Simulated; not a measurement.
**Mg₂ (triplet): one geometry, many settings at distance Mg1–Mg2 = 5.195 Å**

What do other methods and options give for Mg₂ (triplet) at this geometry, and how long do they take?

The runs use an electronic-structure code, Gaussian basis; the settings change from run to run.

25 further runs of the same task are left out: 5 for a known fault of the program, 16 that didn't finish, 4 set aside as unsound or not needed.

### Step 1. The geometry

The geometry derives from a PBE0/def2-TZVP stationary point (not a proven minimum). One bond is set to the value named and the two fragments are kept rigid.

2 atoms, charge 0, spin multiplicity 3.

Atoms are counted from 1 here; the program's logs count them from 0.

No contacts short enough for the rule that draws bonds.

### Step 2. BCCD(T) on UHF/STO-3G

in.yaml

```yaml
crystal:
  periodic: [false, false, false]
  atoms:
    - {symbol: Mg, position_ang: [0.000000, 0.000000, 0.000000]}
    - {symbol: Mg, position_ang: [0.000000, 0.000000, 5.195000]}
basis:
  gaussian: {orbitals: STO-3G}
magnetization: {spin_polarized: true, initial_magnetization: 2}
correlation: {method: bccd_t, electrons: outside_noble_gas}
```

On the command line:

```sh
> dft run in.yaml --threads 1 --pin off --events-out ev --progress --plain --max-ram 2393MiB
```

What it wrote, shortened:

```text
Functional definition: HF
  name "HF"
  cite "Fock, Z. Phys. 61, 126 (1930) doi:10.1007/BF01340294"
  parent pbe
[...]
164 factors; integrals over basis functions are off by at most 5.9e-5 eV
[...]
mean field -10716.23980175 eV, -393.8145489860 hartree, gradient 6.8e-12 eV, S^2 2.000175; 19 other end points of the search recorded, 0 dependent functions left out
determinant -10716.23980175 eV, -393.8145489860 hartree, with singles and doubles -10717.22463332 eV, -393.8507408788 hartree
determinant -10716.23934199 eV, -393.8145320902 hartree, with singles and doubles -10717.22565943 eV, -393.8507785876 hartree
determinant -10711.97700174 eV, -393.6578939750 hartree, with singles and doubles -10715.90107888 eV, -393.8021011502 hartree
determinant -10711.93146351 eV, -393.6562204761 hartree, with singles and doubles -10715.88741922 eV, -393.8015991671 hartree
determinant -10711.84893983 eV, -393.6531877866 hartree, with singles and doubles -10715.80240212 eV, -393.7984748461 hartree
determinant -10711.83621578 eV, -393.6527201866 hartree, with singles and doubles -10715.79385197 eV, -393.7981606338 hartree
determinant -10711.80317634 eV, -393.6515060094 hartree, with singles and doubles -10715.78963183 eV, -393.7980055465 hartree
determinant -10716.23980175 eV, -393.8145489860 hartree, with singles and doubles -10717.22558588 eV, -393.8507758846 hartree
determinant -10716.23934199 eV, -393.8145320902 hartree, with singles and doubles -10717.22551438 eV, -393.8507732570 hartree
10 core orbitals not correlated: weight in the atoms' cores, before any rotation towards them, 1.000 or more for the frozen orbitals, at most 0.000 for the correlated occupied ones
reference -10716.23980175 eV, -393.8145489860 hartree; 3, 1 occupied and 5, 7 virtual orbitals, 164 factors
second order -0.55743720 eV of doubles, -0.00000000 eV of singles
cycle   1  -0.98578471 eV  change   -5.8e-7 eV  update   3.2e-5
[...]
cycle   3  -0.98578496 eV  change   -1.2e-7 eV  update   3.1e-6
perturbative correction -0.00000076 eV, -0.0000000278 hartree
Total energy: -10717.22558746 eV, -393.8507759428 hartree
```

Wall time 0.72 s (1 thread of Arm Neoverse V1, shared host).

From the report: ⟨S²⟩ of the determinant 2.000 (pure triplet: 2.00); correlation -0.9858 eV; largest double amplitude 0.13.

### Step 3. MRCISD+Q(relaxed)(2,9)/def2-mTZVP

in.yaml

```yaml
crystal:
  periodic: [false, false, false]
  atoms:
    - {symbol: Mg, position_ang: [0.000000, 0.000000, 0.000000]}
    - {symbol: Mg, position_ang: [0.000000, 0.000000, 5.195000]}
basis:
  gaussian: {orbitals: def2-mTZVP}
magnetization: {spin_polarized: false, initial_magnetization: 2}
hamiltonian: {pseudopotentials: {relativity: none}}
correlation: {method: fic_mrcisd_q_relaxed, electrons: outside_noble_gas, active_space: {window: {electrons: 2, orbitals: 9}}}
```

The command is unchanged.

What it wrote, shortened:

```text
Functional definition: HF
  name "HF"
  cite "Fock, Z. Phys. 61, 126 (1930) doi:10.1007/BF01340294"
  parent pbe
[...]
293 factors; integrals over basis functions are off by at most 4.0e-5 eV
[...]
mean field -10858.40131598 eV, -399.0388882733 hartree, gradient 2.6e-6 eV, S^2 2.000000; 20 other end points of the search recorded, 0 dependent functions left out
[...]
reference -10857.12002787 eV, -398.9918018039 hartree; 13, 11 occupied and 15, 17 virtual orbitals, 293 factors
state -10858.41005794 eV, -399.0392095346 hartree
contracted CI cycle   1: correlation 0.00000000 eV, 0.0000000000 hartree, residual 3.41e0 eV
contracted CI cycle   2: correlation -0.56719974 eV, -0.0208442061 hartree, residual 2.86e0 eV
contracted CI cycle   3: correlation -0.64103186 eV, -0.0235574862 hartree, residual 1.07e0 eV
contracted CI cycle   4: correlation -0.66167937 eV, -0.0243162682 hartree, residual 5.84e-1 eV
[...]
contracted CI cycle  13: correlation -0.66700133 eV, -0.0245118466 hartree, residual 2.97e-2 eV
contracted CI cycle  14: correlation -0.66703277 eV, -0.0245130020 hartree, residual 3.20e-2 eV
contracted CI cycle  15: correlation -0.66708226 eV, -0.0245148207 hartree, residual 3.61e-2 eV
contracted CI cycle  16: correlation -0.66710621 eV, -0.0245157011 hartree, residual 2.16e-2 eV
contracted CI cycle  17: correlation -0.66711486 eV, -0.0245160189 hartree, residual 1.36e-2 eV
contracted CI cycle  18: correlation -0.66711819 eV, -0.0245161412 hartree, residual 7.01e-3 eV
contracted CI cycle  19: correlation -0.66711909 eV, -0.0245161744 hartree, residual 4.31e-3 eV
contracted CI cycle  20: correlation -0.66711946 eV, -0.0245161879 hartree, residual 2.54e-3 eV
contracted CI cycle  21: correlation -0.66711954 eV, -0.0245161908 hartree, residual 8.28e-4 eV
state -10858.41005794 eV, -399.0392095346 hartree; corrected -10859.10966863 eV, -399.0649197532 hartree
WARN: 5 active orbitals are nearly empty or full. The corrections depend on them more than the energy does, and are more stable in an active space without them
Total energy: -10859.10966863 eV, -399.0649197532 hartree
```

Wall time 29 s (1 thread of Arm Neoverse V1, shared host); peak memory 0.3 GiB.

From the report: 45 determinants; active occupations 1.00, 1.00, 0.00, 0.00, 0.00, 0.00, 0.00, 0.00, 0.00. 

### Step 4. CCSDT on UHF/def2-SVPD

in.yaml

```yaml
crystal:
  periodic: [false, false, false]
  atoms:
    - {symbol: Mg, position_ang: [0.000000, 0.000000, 0.000000]}
    - {symbol: Mg, position_ang: [0.000000, 0.000000, 5.195000]}
basis:
  gaussian: {orbitals: def2-SVPD}
magnetization: {spin_polarized: true, initial_magnetization: 2}
correlation: {method: ccsdt, electrons: outside_noble_gas}
```

Launched as before.

What it wrote, shortened:

```text
Functional definition: HF
  name "HF"
  cite "Fock, Z. Phys. 61, 126 (1930) doi:10.1007/BF01340294"
  parent pbe
[...]
579 factors; integrals over basis functions are off by at most 2.0e-7 eV
[...]
mean field -10857.49106142 eV, -399.0054370356 hartree, gradient 1.4e-6 eV, S^2 2.000780; 34 other end points of the search recorded, 0 dependent functions left out
determinant -10857.49106142 eV, -399.0054370356 hartree, with singles and doubles -10858.49260926 eV, -399.0422432395 hartree
determinant -10857.48398845 eV, -399.0051771087 hartree, with singles and doubles -10858.49762534 eV, -399.0424275771 hartree
determinant -10856.59106931 eV, -398.9723629353 hartree, with singles and doubles -10858.28554918 eV, -399.0346339219 hartree
determinant -10856.21436097 eV, -398.9585191593 hartree, with singles and doubles -10857.93109262 eV, -399.0216078838 hartree
[...]
determinant -10857.48398845 eV, -399.0051771087 hartree, with singles and doubles -10858.50042480 eV, -399.0425304556 hartree
determinant -10856.59106931 eV, -398.9723629353 hartree, with singles and doubles -10858.33186895 eV, -399.0363361421 hartree
determinant -10856.14186467 eV, -398.9558549693 hartree, with singles and doubles -10858.15749173 eV, -399.0299278978 hartree
determinant -10854.66399257 eV, -398.9015441715 hartree, with singles and doubles -10858.01175993 eV, -399.0245723529 hartree
10 core orbitals not correlated: weight in the atoms' cores, before any rotation towards them, 1.000 or more for the frozen orbitals, at most 0.000 for the correlated occupied ones
reference -10857.48398845 eV, -399.0051771087 hartree; 3, 1 occupied and 29, 31 virtual orbitals, 579 factors
second order -0.61953318 eV of doubles, -0.00000000 eV of singles
cycle   1  -0.83372284 eV  change   -2.1e-1 eV  update   7.1e-2
[...]
cycle  31  -1.06700464 eV  change   -1.8e-8 eV  update   1.2e-7
Total energy: -10858.55099309 eV, -399.0443888058 hartree
```

It took 15 s on 1 thread of Arm Neoverse V1, shared host.

From the report: ⟨S²⟩ of the determinant 2.022 (pure triplet: 2.00); correlation -1.0670 eV; T1 0.113; largest double amplitude 0.50.

### Step 5. CASCI(4,4)/STO-3G

in.yaml

```yaml
crystal:
  periodic: [false, false, false]
  atoms:
    - {symbol: Mg, position_ang: [0.000000, 0.000000, 0.000000]}
    - {symbol: Mg, position_ang: [0.000000, 0.000000, 5.195000]}
basis:
  gaussian: {orbitals: STO-3G}
magnetization: {spin_polarized: false, initial_magnetization: 2}
correlation: {active_space: {window: {electrons: 4, orbitals: 4}, fixed_orbitals: true}}
scf: {lower_state_search: off}
```

Same command.

What it wrote, shortened:

```text
Functional definition: HF
  name "HF"
  cite "Fock, Z. Phys. 61, 126 (1930) doi:10.1007/BF01340294"
  parent pbe
[...]
164 factors; integrals over basis functions are off by at most 5.9e-5 eV
[...]
mean field -10716.23567153 eV, -393.8143972035 hartree, gradient 1.9e-6 eV, S^2 2.000000; 0 other end points of the search recorded, 0 dependent functions left out
reference -10716.23567153 eV, -393.8143972035 hartree; 13, 11 occupied and 5, 7 virtual orbitals, 164 factors
state -10716.60176686 eV, -393.8278509585 hartree
WARN: the results are in doubt because the space or a class takes a part of the degenerate orbitals at 15.8931 eV
Total energy: -10716.60176686 eV, -393.8278509585 hartree
In doubt: the space or a class takes a part of the degenerate orbitals at 15.8931 eV
Checks for a lower state left out: stability, starts, cluster_reference, orbital_swaps, neighbouring_geometries, increment
```

It took 0.09 s on 1 thread of Arm Neoverse V1, shared host.

From the report: 18 determinants; active occupations 1.96, 1.00, 1.00, 0.04. Mind the lines of doubt at the end of the log.

### Step 6. MP2 on ROHF/6-31G

in.yaml

```yaml
crystal:
  periodic: [false, false, false]
  atoms:
    - {symbol: Mg, position_ang: [0.000000, 0.000000, 0.000000]}
    - {symbol: Mg, position_ang: [0.000000, 0.000000, 5.195000]}
basis:
  gaussian: {orbitals: 6-31G}
magnetization: {spin_polarized: false, initial_magnetization: 2}
correlation: {method: mp2, electrons: all}
output: {forces: true}
```

The command is unchanged.

What it wrote, shortened:

```text
Functional definition: HF
  name "HF"
  cite "Fock, Z. Phys. 61, 126 (1930) doi:10.1007/BF01340294"
  parent pbe
[...]
264 factors; integrals over basis functions are off by at most 1.2e-4 eV
[...]
mean field -10860.68658603 eV, -399.1228703989 hartree, gradient 1.9e-9 eV, S^2 2.000000; 16 other end points of the search recorded, 0 dependent functions left out
[...]
reference -10860.68658603 eV, -399.1228703989 hartree; 13, 11 occupied and 13, 15 virtual orbitals, 264 factors
second order -0.66687478 eV of doubles, -0.00131498 eV of singles
[...]
Total energy: -10861.35477580 eV, -399.1474259198 hartree
Atom 0 at     0.000000     0.000000     0.000000 Å, force     0.000000     0.000000     0.025755 eV/Å
Atom 1 at     0.000000     0.000000     5.195000 Å, force    -0.000000     0.000000    -0.025755 eV/Å
Dipole moment:    -0.000000     0.000000     0.064867 e Å
```

Run time: 1.1 s. Hardware: 1 thread of Arm Neoverse V1, shared host.

### Step 7. The runs in one table

 † marks a result that the program doubts.

```csv
level,correlated,functions,energy (eV),time
BCCD(T) on UHF/STO-3G,outside noble gas,18,-10717.2256,0.72 s
"MRCISD+Q(relaxed)(2,9)/def2-mTZVP †",outside noble gas,28,-10859.1097,29 s
CCSDT on UHF/def2-SVPD,outside noble gas,42,-10858.5510,15 s
"CASCI(4,4)/STO-3G †",,18,-10716.6018,0.09 s
MP2 on ROHF/6-31G,all,26,-10861.3548,1.1 s
```

### Step 8. Summary of results

| quantity | value |
| --- | --- |
| runs | 5 |
| quickest | CASCI(4,4)/STO-3G †, 0.09 s |
| slowest | MRCISD+Q(relaxed)(2,9)/def2-mTZVP †, 29 s |

**Reading.** Total energies in different bases, with other cores or another treatment of relativity can't be set against each other. MRCISD+Q(relaxed)(2,9)/def2-mTZVP † took 323 times as long as CASCI(4,4)/STO-3G †; the jobs differ in more than the method.
